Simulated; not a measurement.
PdS in space group P4_2/m (No. 84; Pd on 4j, Pd on 2e, Pd on 2c, S on 8k), PBE in a plane-wave PAW code, all energies at zero smearing, with the estimated change up to a 700 eV cutoff added, with one set of potentials and settings (totals compare only within such a set). Cell of 16 atoms (8 Pd, 8 S): -63005.818 eV.

```tsv
element	reference phase	E (eV/atom)
Pd	Fm-3m, 1 atoms in the cell	-6972.9107
S	Fddd, 32 atoms in the cell	-902.0602
```

Formation energy per atom, worked out: (-63005.818 − 8×(-6972.9107) − 8×(-902.0602))/16 = -0.378 eV/atom (-36 kJ per mol of atoms), at 0 K, without zero-point energy or fitted corrections.

Measured, for comparison: ΔH_f (eV/atom) -0.37 [room temperature; 298 K; as given in Amanda Wang, Ryan Kingsbury, Matthew McDermott et al., Scientific Reports (2021), doi:10.1038/s41598-021-94550-5] against -0.38. The calculation is for a static lattice.

The workflow started from a Materials Project entry (that database holds measured and hypothetical structures alike); the Crystallography Open Database files this formula in space group No. 84, but the cells were not matched. Its standing as an ambient phase is unchecked. The PBE relaxation kept the symmetry of its start; its stability against distortions is not shown here. The run is not spin-polarised. The references are the lowest solids computed at this level, not always the standard phases.

Potentials: the earlier of the program's two PAW sets.
